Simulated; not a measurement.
# CH3 (doublet): one geometry, many settings at distance C1–H3 = 1.162 Å, part 2 of 2

Gaussian basis; the settings change from run to run. The steps go on from the part before.

**7. CASCI(1,5)/6-31G**

The input, in.yaml:

```yaml
crystal:
  periodic: [false, false, false]
  atoms:
    - {symbol: C, position_ang: [0.002810, -0.004724, 0.000014]}
    - {symbol: H, position_ang: [1.082741, 0.009300, -0.000307]}
    - {symbol: H, position_ang: [-0.591209, 0.993964, -0.002928]}
    - {symbol: H, position_ang: [-0.525011, -0.946978, 0.003069]}
basis:
  gaussian: {orbitals: 6-31G}
magnetization: {spin_polarized: false, initial_magnetization: 1}
correlation: {active_space: {window: {electrons: 1, orbitals: 5}, fixed_orbitals: true}}
```

Run with:

```bash
$ dft run in.yaml --threads 1 --pin off --events-out ev --progress --plain --max-ram 2393MiB
```

Log:

```text
Functional definition: HF
  name "HF"
  cite "Fock, Z. Phys. 61, 126 (1930) doi:10.1007/BF01340294"
  parent pbe
  exchange = exact_x
  correlation = 0
223 factors; integrals over basis functions are off by at most 2.9e-4 eV
mean field evaluation 1: about -1075.5338 eV, gradient 1.1e1 eV
mean field evaluation 2: about -1075.5308 eV, gradient 1.1e1 eV
mean field evaluation 4: about -1075.8864 eV, gradient 8.9e-1 eV
mean field evaluation 8: about -1075.8886 eV, gradient 4.7e-7 eV
mean field -1075.88858230 eV, -39.5381761360 hartree, gradient 2.8e-6 eV, S^2 0.750000; 0 other end points of the search recorded, 0 dependent functions left out
reference -1075.88858230 eV, -39.5381761360 hartree; 5, 4 occupied and 10, 11 virtual orbitals, 223 factors
state -1075.88858230 eV, -39.5381761360 hartree
Total energy: -1075.88858230 eV, -39.5381761360 hartree
```

Wall time 0.06 s (1 thread of Arm Neoverse V1, shared host).

From the report: 1 determinant; active occupations 1.00, 0.00, 0.00, 0.00, 0.00. With so small a space the active step adds no correlation: the energy is the mean field's.

**8. MRCISD+Q(relaxed)(3,7)/6-31G**

Edit in.yaml of step 7 so:

```diff
@@ -10,2 +10,2 @@
 magnetization: {spin_polarized: false, initial_magnetization: 1}
-correlation: {active_space: {window: {electrons: 1, orbitals: 5}, fixed_orbitals: true}}
+correlation: {method: fic_mrcisd_q_relaxed, electrons: outside_noble_gas, active_space: {window: {electrons: 3, orbitals: 7}, states: [{multiplicity: 2, weights: [1, 1]}, {multiplicity: 4, weights: [1]}]}}
```

The command is unchanged.

Log:

```text
Functional definition: HF
  name "HF"
  cite "Fock, Z. Phys. 61, 126 (1930) doi:10.1007/BF01340294"
  parent pbe
  exchange = exact_x
  correlation = 0
339 factors; integrals over basis functions are off by at most 9.0e-8 eV
mean field evaluation 1: about -1075.5338 eV, gradient 1.1e1 eV
mean field evaluation 2: about -1075.5308 eV, gradient 1.1e1 eV
mean field evaluation 4: about -1075.8864 eV, gradient 8.9e-1 eV
mean field evaluation 8: about -1075.8886 eV, gradient 4.7e-7 eV
mean field -1075.88855917 eV, -39.5381752861 hartree, gradient 2.8e-6 eV, S^2 0.750000; 0 other end points of the search recorded, 0 dependent functions left out
reference -1075.88855917 eV, -39.5381752861 hartree; 5, 4 occupied and 10, 11 virtual orbitals, 339 factors
state -1076.58464642 eV, -39.5637560208 hartree
state -1069.16492270 eV, -39.2910862032 hartree
contracted CI cycle   1: correlation 0.00000000 eV, 0.0000000000 hartree, residual 1.10e1 eV
contracted CI cycle   2: correlation -1.87637548 eV, -0.0689555271 hartree, residual 2.18e0 eV
contracted CI cycle   3: correlation -1.96205372 eV, -0.0721041443 hartree, residual 7.11e-1 eV
contracted CI cycle   4: correlation -1.97151175 eV, -0.0724517206 hartree, residual 2.71e-1 eV
contracted CI cycle   5: correlation -1.97287711 eV, -0.0725018965 hartree, residual 7.42e-2 eV
contracted CI cycle   6: correlation -1.97298380 eV, -0.0725058175 hartree, residual 2.26e-2 eV
contracted CI cycle   7: correlation -1.97299476 eV, -0.0725062199 hartree, residual 7.06e-3 eV
contracted CI cycle   8: correlation -1.97299569 eV, -0.0725062544 hartree, residual 2.09e-3 eV
contracted CI cycle   9: correlation -1.97299577 eV, -0.0725062572 hartree, residual 6.04e-4 eV
state -1076.58464642 eV, -39.5637560208 hartree; corrected -1078.63236949 eV, -39.6390084556 hartree
contracted CI cycle   1: correlation 0.00000000 eV, 0.0000000000 hartree, residual 1.08e1 eV
contracted CI cycle   2: correlation -1.85104393 eV, -0.0680246097 hartree, residual 2.09e0 eV
contracted CI cycle   3: correlation -1.93460080 eV, -0.0710952681 hartree, residual 8.49e-1 eV
contracted CI cycle   4: correlation -1.95066458 eV, -0.0716856012 hartree, residual 4.11e-1 eV
contracted CI cycle   5: correlation -1.95681819 eV, -0.0719117423 hartree, residual 2.85e-1 eV
contracted CI cycle   6: correlation -1.95905103 eV, -0.0719937976 hartree, residual 1.75e-1 eV
contracted CI cycle   7: correlation -1.95989611 eV, -0.0720248535 hartree, residual 9.47e-2 eV
contracted CI cycle   8: correlation -1.96008860 eV, -0.0720319273 hartree, residual 4.07e-2 eV
contracted CI cycle   9: correlation -1.96013110 eV, -0.0720334895 hartree, residual 2.38e-2 eV
contracted CI cycle  10: correlation -1.96014466 eV, -0.0720339875 hartree, residual 1.33e-2 eV
contracted CI cycle  11: correlation -1.96015254 eV, -0.0720342772 hartree, residual 1.15e-2 eV
contracted CI cycle  12: correlation -1.96015884 eV, -0.0720345087 hartree, residual 1.05e-2 eV
contracted CI cycle  13: correlation -1.96016202 eV, -0.0720346255 hartree, residual 5.25e-3 eV
contracted CI cycle  14: correlation -1.96016269 eV, -0.0720346504 hartree, residual 2.27e-3 eV
contracted CI cycle  15: correlation -1.96016281 eV, -0.0720346548 hartree, residual 1.12e-3 eV
state -1069.16492270 eV, -39.2910862032 hartree; corrected -1071.20651919 eV, -39.3661134904 hartree
state -1065.77843326 eV, -39.1666350119 hartree
contracted CI cycle   1: correlation 0.00000000 eV, 0.0000000000 hartree, residual 1.06e1 eV
contracted CI cycle   2: correlation -1.84202297 eV, -0.0676930957 hartree, residual 2.12e0 eV
contracted CI cycle   3: correlation -1.93186203 eV, -0.0709946200 hartree, residual 6.87e-1 eV
contracted CI cycle   4: correlation -1.94322983 eV, -0.0714123792 hartree, residual 2.88e-1 eV
contracted CI cycle   5: correlation -1.94583205 eV, -0.0715080088 hartree, residual 1.57e-1 eV
contracted CI cycle   6: correlation -1.94696297 eV, -0.0715495696 hartree, residual 1.19e-1 eV
contracted CI cycle   7: correlation -1.94751568 eV, -0.0715698810 hartree, residual 6.48e-2 eV
contracted CI cycle   8: correlation -1.94767136 eV, -0.0715756022 hartree, residual 3.58e-2 eV
contracted CI cycle   9: correlation -1.94770948 eV, -0.0715770031 hartree, residual 1.55e-2 eV
contracted CI cycle  10: correlation -1.94771634 eV, -0.0715772552 hartree, residual 5.89e-3 eV
contracted CI cycle  11: correlation -1.94771741 eV, -0.0715772947 hartree, residual 2.38e-3 eV
contracted CI cycle  12: correlation -1.94771759 eV, -0.0715773014 hartree, residual 1.09e-3 eV
state -1065.77843326 eV, -39.1666350119 hartree; corrected -1067.81114627 eV, -39.2413358371 hartree
Total energy: -1072.55001165 eV, -39.4154859277 hartree
```

Run time: 2.8 s. Hardware: 1 thread of Arm Neoverse V1, shared host.

From the report: 72 determinants; active occupations (of the averaged states) 1.47, 1.00, 0.51, 0.01, 0.00, 0.00, 0.00.

**9. CCSD/6-31G**

The input, in.yaml:

```yaml
crystal:
  periodic: [false, false, false]
  atoms:
    - {symbol: C, position_ang: [0.002810, -0.004724, 0.000014]}
    - {symbol: H, position_ang: [1.082741, 0.009300, -0.000307]}
    - {symbol: H, position_ang: [-0.591209, 0.993964, -0.002928]}
    - {symbol: H, position_ang: [-0.525011, -0.946978, 0.003069]}
basis:
  gaussian: {orbitals: 6-31G, fitting: {mean_field: def2-universal-jkfit}}
magnetization: {spin_polarized: true, initial_magnetization: 1}
hamiltonian: {xc: {name: r2SCAN}}
correlation: {method: ccsd, electrons: outside_noble_gas}
accuracy: high
output: {forces: true}
```

The command is unchanged.

Log:

```text
Functional definition: r2SCAN
  name "r2SCAN"
  cite "Furness, Kaplan, Ning, Perdew & Sun, J. Phys. Chem. Lett. 11, 8208 (2020) doi:10.1021/acs.jpclett.0c02405"
  cite "Furness, Kaplan, Ning, Perdew & Sun, J. Phys. Chem. Lett. 11, 9248 (2020) doi:10.1021/acs.jpclett.0c03077"
  parent r2scan
  parameter k0 = 0.174
  parameter k1 = 0.065
  parameter a1 = 4.9479
  exchange = r2scan_x(k0 = k0, k1 = k1, a1 = a1)
  correlation = r2scan_c
129 factors; integrals over basis functions are off by at most 6.2e-2 eV
mean field evaluation 1: about -1081.0249 eV, gradient 1.9e1 eV
mean field evaluation 2: about -1081.0254 eV, gradient 1.9e1 eV
mean field evaluation 4: about -1082.9228 eV, gradient 4.5e-1 eV
mean field evaluation 8: about -1082.9246 eV, gradient 5.8e-3 eV
mean field evaluation 16: about -1082.9246 eV, gradient 3.2e-7 eV
mean field -1082.92455471 eV, -39.7967433530 hartree, gradient 3.0e-8 eV, S^2 0.755827; 0 other end points of the search recorded, 0 dependent functions left out
1 core orbitals not correlated: weight in the atoms' cores, before any rotation towards them, 1.000 or more for the frozen orbitals, at most 0.000 for the correlated occupied ones
reference -1075.94157728 eV, -39.5401236657 hartree; 4, 3 occupied and 10, 11 virtual orbitals, 129 factors
second order -2.10563330 eV of doubles, -0.02323824 eV of singles
cycle   1  -2.46708878 eV  change   -3.4e-1 eV  update   3.9e-2
cycle   2  -2.60885011 eV  change   -1.4e-1 eV  update   1.7e-2
cycle   3  -2.62568508 eV  change   -1.7e-2 eV  update   5.8e-3
cycle   4  -2.62826168 eV  change   -2.6e-3 eV  update   2.2e-3
cycle   5  -2.62850955 eV  change   -2.5e-4 eV  update   4.2e-4
cycle   6  -2.62855676 eV  change   -4.7e-5 eV  update   1.1e-4
cycle   7  -2.62853636 eV  change    2.0e-5 eV  update   3.5e-5
cycle   8  -2.62853477 eV  change    1.6e-6 eV  update   1.4e-5
cycle   9  -2.62853719 eV  change   -2.4e-6 eV  update   4.4e-6
cycle  10  -2.62853677 eV  change    4.2e-7 eV  update   7.9e-7
cycle  11  -2.62853677 eV  change    1.1e-9 eV  update   1.4e-7
cycle  12  -2.62853680 eV  change   -3.1e-8 eV  update   3.1e-8
cycle  13  -2.62853679 eV  change    1.3e-8 eV  update   1.3e-8
cycle  14  -2.62853679 eV  change   -3.0e-9 eV  update   2.0e-8
cycle  15  -2.62853679 eV  change    1.9e-9 eV  update   6.3e-9
cycle  16  -2.62853679 eV  change  -9.0e-10 eV  update   1.4e-9
cycle  17  -2.62853679 eV  change  -4.2e-10 eV  update  4.0e-10
the calculation of the forces begins
Total energy: -1078.57011407 eV, -39.6367206111 hartree
Atom 0 at     0.002810    -0.004724     0.000014 Å, force    -1.175809     1.976819    -0.005823 eV/Å
Atom 1 at     1.082741     0.009300    -0.000307 Å, force     0.336850     0.080771    -0.000337 eV/Å
Atom 2 at    -0.591209     0.993964    -0.002928 Å, force     1.070727    -1.800151     0.005303 eV/Å
Atom 3 at    -0.525011    -0.946978     0.003069 Å, force    -0.231768    -0.257439     0.000857 eV/Å
Dipole moment:     0.004292    -0.007217     0.000021 e Å
```

Wall time 3.5 s (1 thread of Arm Neoverse V1, shared host).

From the report: ⟨S²⟩ of the determinant 0.756 (pure doublet: 0.75); correlation -2.6285 eV; T1 0.007; largest double amplitude 0.05. The orbitals are Kohn-Sham ones, so correlation energy and T1 don't compare with those on Hartree-Fock orbitals.

**10. All runs side by side**

Where basis and cores are those of an earlier FCI/6-31G run (-1078.6227 eV), and the state is the same kind, the miss against it is given.

```csv
level,correlated,functions,energy (eV),from FCI (meV),time
"CASCI(1,7)/def2-mTZVP",,28,-1076.5069,,0.15 s
MP2 on ROHF/aug-cc-pVDZ,valence,50,-1080.1579,,0.24 s
HF/STO-3G,,8,-1063.1834,,0.06 s
CCSDT on UHF/6-31G,all,15,-1078.6510,,0.9 s
MP2 on ROHF/6-31G,valence,15,-1078.0448,577.9,0.09 s
"CASCI(1,5)/6-31G",,15,-1075.8886,2734.1,0.06 s
"MRCISD+Q(relaxed)(3,7)/6-31G (mean of several states)",outside noble gas,15,-1072.5500,,2.8 s
CCSD/6-31G (on r2SCAN orbitals),outside noble gas,15,-1078.5701,52.6,3.5 s
```

**11. Outcome**

What follows sums up all 2 parts.

| quantity | value |
| --- | --- |
| runs | 8 |
| quickest | HF/STO-3G, 0.06 s |
| slowest | CCSD/6-31G (on r2SCAN orbitals), 3.5 s |

**Reading.** Total energies in different bases, with other cores or another treatment of relativity can't be set against each other. CCSD/6-31G (on r2SCAN orbitals) took 59 times as long as HF/STO-3G; the jobs differ in more than the method. Among the correlated runs with a miss given, it spans +53 to +578 meV. Hartree-Fock, CASSCF and CASCI lack dynamic correlation by design. Cores frozen from Kohn-Sham orbitals shift the total energy.
